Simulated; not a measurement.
In PBEsol (plane waves, PAW), CuCl in the zinc blende structure (F-43m) relaxes to a = 5.290 Å. Cu has 4 nearest neighbours from 2.29 Å (tetrahedral); Cl has 4 nearest neighbours from 2.29 Å (tetrahedral). Against the elements it lies at -0.37 eV/atom, with no fitted shifts.

It is gapped at this level: 0.55 eV (direct). The valence maximum lies at Γ and the conduction minimum at Γ. HSE06 on the same cell gives 2.45 eV. The electron mass is 0.20 mₑ (isotropic).

The bulk modulus is 62.9 GPa. The relaxed-ion elastic constants in GPa are C11 = 71.3, C12 = 58.7, C44 = 15.9. The elastic constants imply a Debye temperature near 201 K. Perturbation theory gives ε∞ = 5.59. Born charges are Cu +1.05, Cl -1.05 e.

Measured, for comparison: gap (eV) 3.39 [0 K or low temperature; 2 K; as given in arXiv:1206.3780] against 0.55; HSE06 2.45; a (Å) 5.409 [0 K or low temperature; extrapolated to low temperature; as given in arXiv:1206.3780] against 5.290; B₀ (GPa) 38.1 [temperature not stated; as given in Abhijith M. Gopakumar, M. K. Gupta, R. Mittal et al., Physical Chemistry Chemical Physics (2017), arXiv:1612.07068] against 62.9. The calculation is for a static lattice.

The PBEsol relaxation kept the symmetry of its start. The run is not spin-polarised. The references are the lowest solids computed at this level, not always the standard phases (solids in place of the gases).

Potentials: the earlier of the program's two PAW sets. The files were generated under PBE; for other functionals the program regenerates the frozen cores, and for LDA and PBEsol the local potential too.
